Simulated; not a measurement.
We consider antifluorite Mg2Ge, described by HSE06 (plane waves, PAW).

Run with plane-wave cutoff 500 eV, 8×8×8 k mesh, Fermi–Dirac smearing 0.05 eV, scalar-relativistic PAW data made under PBE.

Cell (relaxed at this level):

Mg$_{2}$Ge is taken in the cubic space group Fm-3m (No. 225), the anti-fluorite structure, Pearson symbol cF12. Lattice parameters: a = 6.3818 Å, b = 6.3818 Å, c = 6.3818 Å, α = 90.00°, β = 90.00°, γ = 90.00°. Mg on 8c is coordinated by 4 Ge at 2.763 Å (tetrahedral). Ge on 4a sees 8 Mg at 2.763 Å (cubic). (Neighbours: up to the widest gap in distance over summed covalent radii, below 1.35, at either atom; cation-cation and far metal-metal contacts left out.)
(The calculation used a cell of 3 atoms; values per cell refer to that cell.)

### Question
Estimate the band gap that the calculation returns.

### Answer

- band gap = 0.52 eV (on the SCF k mesh)

Measured, for comparison: band gap 0.74 eV (temperature not stated, not corrected to a static lattice, indirect, Γ–X; as tabulated in Ryu et al. (2019), arXiv:1905.06140).

Spin–orbit coupling is not included.

The computed numbers hold no vibrational or temperature effects.

The result took very roughly 5 core-minutes.
